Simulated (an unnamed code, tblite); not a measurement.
# The cluster NbO2−: which spin state is lowest

Aim: set other spin states of the cluster NbO2− against its singlet, on many levels of theory.

The runs use the unnamed code, Gaussian basis; as each input shows.

The runs, in order: triplet, relaxed (GFN1-xTB, GFN2-xTB, PBE0-D4/def2-TZVPD, PBE-D4/def2-TZVPD, r2SCAN-D4/def2-TZVPD, BHLYP-D4/def2-TZVPD, ωB97M-V/def2-TZVPD, BLYP-D4/def2-TZVPD, r2SCANh-D4/def2-TZVPD, HSE06-D4/def2-TZVPD, CCSD(T)/def2-TZVPPD, MP2/def2-TZVPD, RPA/def2-TZVPD); quintet, relaxed (GFN1-xTB, GFN2-xTB, PBE0-D4/def2-TZVPD, PBE-D4/def2-TZVPD, r2SCAN-D4/def2-TZVPD, BHLYP-D4/def2-TZVPD, ωB97M-V/def2-TZVPD, BLYP-D4/def2-TZVPD, r2SCANh-D4/def2-TZVPD, HSE06-D4/def2-TZVPD, CCSD(T)/def2-TZVPPD, MP2/def2-TZVPD, RPA/def2-TZVPD); broken-symmetry singlet, at the geometry of the singlet (PBE0-D4/def2-TZVPD, PBE-D4/def2-TZVPD, r2SCAN-D4/def2-TZVPD); the singlet's energies come from earlier runs.

### Step 1. The structure

The singlet was relaxed beforehand with r2SCAN-D4/def2-TZVPD. At that level it is the lowest of the isomers that a small search found.

3 atoms, charge -1, spin multiplicity 1.

Atoms are counted from 1 here; the program's logs count them from 0.

Bond lengths: Nb1–O2 1.733 Å, Nb1–O3 1.733 Å. Angles: O2–Nb1–O3 105.0°.

Nb takes a core potential in the def2 sets. No spin-orbit coupling is included. The ion is computed in the gas phase, without counter-ions or solvent.

### Step 2. Relaxing the triplet

The input, in.yaml:

```yaml
crystal:
  periodic: [false, false, false]
  atoms:
    - {symbol: Nb, position_ang: [-0.538100, 0.452379, -0.013400]}
    - {symbol: O, position_ang: [-0.615275, -1.278500, -0.007415]}
    - {symbol: O, position_ang: [1.153375, 0.826121, 0.020814]}
basis:
  gaussian: {orbitals: def2-TZVPD}
total_charge: -1
magnetization: {spin_polarized: true, initial_magnetization: 2}
hamiltonian: {xc: r2scan, dispersion: d4}
scf: {lower_state_search: "off"}
output: {orbitals: {seedname: orbitals}}
relax: {f_tol: 0.02, max_steps: 100}
```

Launch:

```sh
dft run in.yaml --threads 4 --pin off --events-out ev --progress --plain --max-ram 3916MiB
```

The log of the run (excerpt; [...] marks lines left out):

```text
Functional definition: r2SCAN
  name "r2SCAN"
  cite "Furness, Kaplan, Ning, Perdew & Sun, J. Phys. Chem. Lett. 11, 8208 (2020) doi:10.1021/acs.jpclett.0c02405"
  cite "Furness, Kaplan, Ning, Perdew & Sun, J. Phys. Chem. Lett. 11, 9248 (2020) doi:10.1021/acs.jpclett.0c03077"
  parent r2scan
[...]
686 factors; their error is unknown
[...]
mean field -5647.93981395 eV, -207.5579598516 hartree, gradient 3.6e-6 eV, S^2 2.014108; 0 other end points of the search recorded, 0 dependent functions left out
[...]
reference -5647.93984305 eV, -207.5579609208 hartree; 16, 14 occupied and 104, 106 virtual orbitals, 686 factors
[...]
relax step   4: F+E_penalty+E_count = -5648.02909810 eV  Δ(F+E_penalty+E_count) = -2.229e-4 eV  max|allowed force component| = 7.816e-3 eV/Å  Δτ_max = 0.0033 Å  (27 SCF iters, accepted)
Total energy: -5648.02912735 eV, -207.5612420586 hartree
Atom 0 at    -0.497873     0.418560    -0.012398 Å, force    -0.007816     0.006571    -0.000195 eV/Å
Atom 1 at    -0.692037    -1.328999    -0.008820 Å, force     0.004025    -0.003147     0.000099 eV/Å
Atom 2 at     1.189909     0.910439     0.021217 Å, force     0.003792    -0.003424     0.000095 eV/Å
Dipole moment:    -0.296976     0.249668    -0.007395 e Å
Checks for a lower state left out: stability, starts, cluster_reference, orbital_swaps, neighbouring_geometries, increment
```

Run time: 6.5 s. Hardware: 4 threads of Arm Neoverse V2, shared host.

Relaxation path:

```
step  energy from step 1 (eV)  largest force component (eV/Å)
   1                   0.0000                          0.8650
   2                  -0.0716                          0.2813
   3                  -0.0737                          0.0996
   4                  -0.0739                          0.0078
```

Close pairs (by a distance rule), those that changed most:

```
  bond  before (Å)  after (Å)  change (Å)
Nb1–O3       1.733      1.758      +0.026
Nb1–O2       1.733      1.758      +0.026
```

### Step 3. Triplet, GFN1-xTB

Tight binding, by tblite at 300 K electronic temperature and without a spin-polarisation term:

```python
tblite.interface.Calculator('GFN1-xTB', numbers, positions, charge=-1, uhf=2).singlepoint()
```

Energy -311.2645 eV.

### Step 4. Triplet, GFN2-xTB

Tight binding, by tblite at 300 K electronic temperature and without a spin-polarisation term:

```python
tblite.interface.Calculator('GFN2-xTB', numbers, positions, charge=-1, uhf=2).singlepoint()
```

Energy -275.8441 eV.

### Step 5. Triplet, PBE0-D4/def2-TZVPD

start.molden holds the orbitals of an earlier run on this state, given as this run's starting guess.

The input, in.yaml:

```yaml
crystal:
  periodic: [false, false, false]
  atoms:
    - {symbol: Nb, position_ang: [-0.497873, 0.418560, -0.012398]}
    - {symbol: O, position_ang: [-0.692037, -1.328999, -0.008820]}
    - {symbol: O, position_ang: [1.189909, 0.910439, 0.021217]}
basis:
  gaussian: {orbitals: def2-TZVPD, initial_orbitals: start.molden}
total_charge: -1
magnetization: {spin_polarized: true, initial_magnetization: 2}
hamiltonian: {xc: pbe0, dispersion: d4}
output: {orbitals: {seedname: orbitals}}
```

Launched as before.

The log of the run (excerpt; [...] marks lines left out):

```text
Functional definition: PBE0
  name "PBE0"
  cite "Adamo & Barone, J. Chem. Phys. 110, 6158 (1999) doi:10.1063/1.478522"
  cite "Perdew, Burke & Ernzerhof, Phys. Rev. Lett. 77, 3865 (1996) doi:10.1103/PhysRevLett.77.3865"
  parent pbe
[...]
739 factors; their error is unknown
[...]
mean field -5644.09127689 eV, -207.4165287233 hartree, gradient 3.0e-6 eV, S^2 2.013685; 2 other end points of the search recorded, 0 dependent functions left out
reference -5644.09130921 eV, -207.4165299108 hartree; 16, 14 occupied and 104, 106 virtual orbitals, 739 factors
Total energy: -5644.15275616 eV, -207.4187880448 hartree
```

It took 4 s on 4 threads of Arm Neoverse V2, shared host.

Report: HOMO 0.07 eV, LUMO 2.51 eV (over both spins); ⟨S²⟩ 2.014 (pure: 2.00). Doubts: highest occupied level lies above zero.

### Step 6. Triplet, PBE-D4/def2-TZVPD

in.yaml: that of step 5 with these lines changed.

```diff
@@ -10,3 +10,4 @@
 magnetization: {spin_polarized: true, initial_magnetization: 2}
-hamiltonian: {xc: pbe0, dispersion: d4}
+hamiltonian: {xc: pbe, dispersion: d4}
+scf: {omitted_lower_state_checks: [starts]}
 output: {orbitals: {seedname: orbitals}}
```

Same command.

The log of the run (excerpt; [...] marks lines left out):

```text
Functional definition: PBE
  name "PBE"
  cite "Perdew, Burke & Ernzerhof, Phys. Rev. Lett. 77, 3865 (1996) doi:10.1103/PhysRevLett.77.3865"
  parent pbe
[...]
686 factors; their error is unknown
[...]
mean field -5645.81893377 eV, -207.4800189424 hartree, gradient 4.1e-6 eV, S^2 2.010249; 0 other end points of the search recorded, 0 dependent functions left out
reference -5645.81897518 eV, -207.4800204644 hartree; 16, 14 occupied and 104, 106 virtual orbitals, 686 factors
Total energy: -5645.89260959 eV, -207.4827264789 hartree
Checks for a lower state left out: starts
```

Run time: 1.4 s. Hardware: 4 threads of Arm Neoverse V2, shared host.

Report: HOMO 1.21 eV, LUMO 1.73 eV (over both spins); ⟨S²⟩ 2.010 (pure: 2.00). Doubts: highest occupied level lies above zero.

### Step 7. Triplet, r2SCAN-D4/def2-TZVPD

in.yaml: that of step 6 with these lines changed.

```diff
@@ -10,3 +10,3 @@
 magnetization: {spin_polarized: true, initial_magnetization: 2}
-hamiltonian: {xc: pbe, dispersion: d4}
+hamiltonian: {xc: r2scan, dispersion: d4}
 scf: {omitted_lower_state_checks: [starts]}
```

Launched as before.

The log of the run (excerpt; [...] marks lines left out):

```text
Functional definition: r2SCAN
  name "r2SCAN"
  cite "Furness, Kaplan, Ning, Perdew & Sun, J. Phys. Chem. Lett. 11, 8208 (2020) doi:10.1021/acs.jpclett.0c02405"
  cite "Furness, Kaplan, Ning, Perdew & Sun, J. Phys. Chem. Lett. 11, 9248 (2020) doi:10.1021/acs.jpclett.0c03077"
  parent r2scan
[...]
686 factors; their error is unknown
[...]
mean field -5648.01383424 eV, -207.5606800469 hartree, gradient 4.5e-6 eV, S^2 2.015378; 0 other end points of the search recorded, 0 dependent functions left out
reference -5648.01386349 eV, -207.5606811220 hartree; 16, 14 occupied and 104, 106 virtual orbitals, 686 factors
Total energy: -5648.02912735 eV, -207.5612420586 hartree
Checks for a lower state left out: starts
```

It took 3.2 s on 4 threads of Arm Neoverse V2, shared host.

HOMO 0.92 eV, LUMO 1.89 eV (over both spins); ⟨S²⟩ 2.015 (pure: 2.00). Doubts: highest occupied level lies above zero.

### Step 8. Triplet, BHLYP-D4/def2-TZVPD

in.yaml: that of step 7 with these lines changed.

```diff
@@ -10,3 +10,3 @@
 magnetization: {spin_polarized: true, initial_magnetization: 2}
-hamiltonian: {xc: r2scan, dispersion: d4}
+hamiltonian: {xc: {name: BHLYP}, dispersion: d4}
 scf: {omitted_lower_state_checks: [starts]}
```

Same command.

The log of the run (excerpt; [...] marks lines left out):

```text
Functional definition: BHLYP
  name "BHLYP"
  cite "Becke, J. Chem. Phys. 98, 1372 (1993) doi:10.1063/1.464304"
  cite "Becke, Phys. Rev. A 38, 3098 (1988) doi:10.1103/PhysRevA.38.3098"
  cite "Lee, Yang & Parr, Phys. Rev. B 37, 785 (1988) doi:10.1103/PhysRevB.37.785"
[...]
854 factors; their error is unknown
[...]
mean field -5643.34018669 eV, -207.3889266675 hartree, gradient 4.8e-6 eV, S^2 2.009067; 0 other end points of the search recorded, 0 dependent functions left out
reference -5643.34031998 eV, -207.3889315659 hartree; 16, 14 occupied and 104, 106 virtual orbitals, 854 factors
Total energy: -5643.44523551 eV, -207.3927871406 hartree
Checks for a lower state left out: starts
```

Run time: 3.3 s. Hardware: 4 threads of Arm Neoverse V2, shared host.

From the report: HOMO -1.06 eV, LUMO 2.75 eV (over both spins); ⟨S²⟩ 2.009 (pure: 2.00).

### Step 9. Triplet, ωB97M-V/def2-TZVPD

in.yaml: that of step 8 with these lines changed.

```diff
@@ -10,3 +10,3 @@
 magnetization: {spin_polarized: true, initial_magnetization: 2}
-hamiltonian: {xc: {name: BHLYP}, dispersion: d4}
+hamiltonian: {xc: {name: wB97M-V}}
 scf: {omitted_lower_state_checks: [starts]}
```

The command is unchanged.

The log of the run (excerpt; [...] marks lines left out):

```text
Functional definition: wB97M-V
  name "wB97M-V"
  cite "Mardirossian & Head-Gordon, J. Chem. Phys. 144, 214110 (2016) doi:10.1063/1.4952647"
  cite "Becke, J. Chem. Phys. 107, 8554 (1997) doi:10.1063/1.475007"
  cite "Vydrov & Van Voorhis, J. Chem. Phys. 133, 244103 (2010) doi:10.1063/1.3521275"
  # Of w^i u^j: cxij and so on, Table III.
[...]
  gx(w, u) = 1 - cx + cx01*u + cx10*w
[...]
710 factors; their error is unknown
193 factors; integrals over basis functions are off by at most 1.9e-5 eV
[...]
mean field -5645.09466597 eV, -207.4534025917 hartree, gradient 1.9e-6 eV, S^2 2.008107; 0 other end points of the search recorded, 0 dependent functions left out
reference -5645.09470717 eV, -207.4534041059 hartree; 16, 14 occupied and 104, 106 virtual orbitals, 710 factors
Total energy: -5645.09470717 eV, -207.4534041059 hartree
Checks for a lower state left out: starts
```

Wall time 13 s (4 threads of Arm Neoverse V2, shared host).

From the report: HOMO -2.04 eV, LUMO 4.00 eV (over both spins); ⟨S²⟩ 2.008 (pure: 2.00).

### Step 10. Triplet, BLYP-D4/def2-TZVPD

in.yaml: that of step 9 with these lines changed.

```diff
@@ -10,3 +10,3 @@
 magnetization: {spin_polarized: true, initial_magnetization: 2}
-hamiltonian: {xc: {name: wB97M-V}}
+hamiltonian: {xc: {name: BLYP}, dispersion: d4}
 scf: {omitted_lower_state_checks: [starts]}
```

Launched as before.

The log of the run (excerpt; [...] marks lines left out):

```text
Functional definition: BLYP
  name "BLYP"
  cite "Becke, Phys. Rev. A 38, 3098 (1988) doi:10.1103/PhysRevA.38.3098"
  cite "Lee, Yang & Parr, Phys. Rev. B 37, 785 (1988) doi:10.1103/PhysRevB.37.785"
[...]
686 factors; their error is unknown
[...]
mean field -5648.37182727 eV, -207.5738360484 hartree, gradient 6.9e-6 eV, S^2 2.005744; 0 other end points of the search recorded, 0 dependent functions left out
reference -5648.37208267 eV, -207.5738454340 hartree; 16, 14 occupied and 104, 106 virtual orbitals, 686 factors
Total energy: -5648.53422140 eV, -207.5798039226 hartree
Checks for a lower state left out: starts
```

Wall time 1.4 s (4 threads of Arm Neoverse V2, shared host).

Report: HOMO 1.37 eV, LUMO 1.63 eV (over both spins); ⟨S²⟩ 2.006 (pure: 2.00). Doubts: highest occupied level lies above zero.

### Step 11. Triplet, r2SCANh-D4/def2-TZVPD

in.yaml: that of step 10 with these lines changed.

```diff
@@ -10,3 +10,3 @@
 magnetization: {spin_polarized: true, initial_magnetization: 2}
-hamiltonian: {xc: {name: BLYP}, dispersion: d4}
+hamiltonian: {xc: {name: r2SCANh}, dispersion: d4}
 scf: {omitted_lower_state_checks: [starts]}
```

Launched as before.

The log of the run (excerpt; [...] marks lines left out):

```text
Functional definition: r2SCANh
  name "r2SCANh"
  cite "Bursch, Neugebauer, Ehlert & Grimme, J. Chem. Phys. 156, 134105 (2022) doi:10.1063/5.0086040"
  cite "Furness, Kaplan, Ning, Perdew & Sun, J. Phys. Chem. Lett. 11, 8208 (2020) doi:10.1021/acs.jpclett.0c02405"
  cite "Furness, Kaplan, Ning, Perdew & Sun, J. Phys. Chem. Lett. 11, 9248 (2020) doi:10.1021/acs.jpclett.0c03077"
  parent r2scan
[...]
686 factors; their error is unknown
[...]
mean field -5647.02250091 eV, -207.5242492191 hartree, gradient 3.8e-6 eV, S^2 2.016085; 0 other end points of the search recorded, 0 dependent functions left out
reference -5647.02252755 eV, -207.5242501980 hartree; 16, 14 occupied and 104, 106 virtual orbitals, 686 factors
Total energy: -5647.03924219 eV, -207.5248644497 hartree
Checks for a lower state left out: starts
```

Run time: 6 s. Hardware: 4 threads of Arm Neoverse V2, shared host.

From the report: HOMO 0.50 eV, LUMO 2.19 eV (over both spins); ⟨S²⟩ 2.016 (pure: 2.00). Doubts: highest occupied level lies above zero.

### Step 12. Triplet, HSE06-D4/def2-TZVPD

in.yaml: that of step 11 with these lines changed.

```diff
@@ -10,3 +10,3 @@
 magnetization: {spin_polarized: true, initial_magnetization: 2}
-hamiltonian: {xc: {name: r2SCANh}, dispersion: d4}
+hamiltonian: {xc: hse06, dispersion: d4}
 scf: {omitted_lower_state_checks: [starts]}
```

The command is unchanged.

The log of the run (excerpt; [...] marks lines left out):

```text
Functional definition: HSE06
  name "HSE06"
  cite "Heyd, Scuseria & Ernzerhof, J. Chem. Phys. 118, 8207 (2003) doi:10.1063/1.1564060"
  cite "Krukau, Vydrov, Izmaylov & Scuseria, J. Chem. Phys. 125, 224106 (2006) doi:10.1063/1.2404663"
  cite "Heyd & Scuseria, J. Chem. Phys. 120, 7274 (2004) doi:10.1063/1.1668634"
  cite "Ernzerhof & Perdew, J. Chem. Phys. 109, 3313 (1998) doi:10.1063/1.476928"
[...]
739 factors; their error is unknown
57 factors; integrals over basis functions are off by at most 5.7e-5 eV
[...]
mean field -5643.89640095 eV, -207.4093671645 hartree, gradient 4.5e-6 eV, S^2 2.013797; 0 other end points of the search recorded, 0 dependent functions left out
reference -5643.89644410 eV, -207.4093687503 hartree; 16, 14 occupied and 104, 106 virtual orbitals, 739 factors
Total energy: -5643.95430299 eV, -207.4114950251 hartree
Checks for a lower state left out: starts
```

Wall time 3.1 s (4 threads of Arm Neoverse V2, shared host).

HOMO 0.47 eV, LUMO 2.18 eV (over both spins); ⟨S²⟩ 2.014 (pure: 2.00). Doubts: highest occupied level lies above zero.

### Step 13. Triplet, CCSD(T)/def2-TZVPPD

The input, in.yaml:

```yaml
crystal:
  periodic: [false, false, false]
  atoms:
    - {symbol: Nb, position_ang: [-0.497873, 0.418560, -0.012398]}
    - {symbol: O, position_ang: [-0.692037, -1.328999, -0.008820]}
    - {symbol: O, position_ang: [1.189909, 0.910439, 0.021217]}
basis:
  gaussian: {orbitals: "def2-TZVPPD.json", initial_orbitals: start.molden}
total_charge: -1
magnetization: {spin_polarized: true, initial_magnetization: 2}
correlation: {method: ccsd_t}
scf: {omitted_lower_state_checks: [starts, cluster_reference]}
output: {orbitals: {seedname: orbitals}}
```

Same command.

The log of the run (excerpt; [...] marks lines left out):

```text
Functional definition: HF
  name "HF"
  cite "Fock, Z. Phys. 61, 126 (1930) doi:10.1007/BF01340294"
  parent pbe
[...]
877 factors; integrals over basis functions are off by at most 6.1e-4 eV
[...]
mean field -5611.94594797 eV, -206.2352096742 hartree, gradient 2.1e-6 eV, S^2 2.053373; 0 other end points of the search recorded, 0 dependent functions left out
[...]
reference -5611.94594797 eV, -206.2352096742 hartree; 14, 12 occupied and 120, 122 virtual orbitals, 877 factors
second order -25.40763100 eV of doubles, -0.00000000 eV of singles
cycle   1  -22.64513291 eV  change     2.8e0 eV  update   2.7e-1
[...]
cycle  16  -24.25963109 eV  change   -6.0e-6 eV  update   1.2e-5
perturbative correction -1.49315721 eV, -0.0548725154 hartree
Total energy: -5637.69873627 eV, -207.1816071883 hartree
Checks for a lower state left out: starts, cluster_reference
```

Wall time 12 s (4 threads of Arm Neoverse V2, shared host); peak memory 1.2 GiB.

Report: Hartree-Fock HOMO -2.88 eV, LUMO 4.57 eV (over both spins); ⟨S²⟩ 2.053 (pure: 2.00); T1 0.035.

[end of part 1 of 3]
